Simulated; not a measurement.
Rock-salt CsF, treated with PBE-D3(BJ) (PAW).

Settings: plane-wave cutoff 520 eV, 10×10×10 k mesh, Fermi–Dirac smearing 0.01 eV, scalar-relativistic PAW data made under PBE.

Response to compression and expansion:

```tsv
V (Å³/atom)	P (GPa)	direct gap at Γ (eV)	smallest gap on the k mesh (eV)
26.003	1.66	6.052	5.627
26.556	1.04	5.941	5.549
27.110	0.49	5.834	5.473
27.663	0.00	5.732	5.401
28.216	-0.44	5.634	5.330
28.769	-0.82	5.540	5.262
29.323	-1.16	5.450	5.195
```

The fundamental gap (5.40 eV at the equilibrium volume, with added k points) lies elsewhere than Γ–Γ.

Measured, for comparison: band gap 9.9 eV (temperature not stated, no zero-point or thermal correction, sources range from 9.90 to 10.00; as tabulated in Aguado et al. (1998), arXiv:cond-mat/9809176).

Spin–orbit coupling is not included.
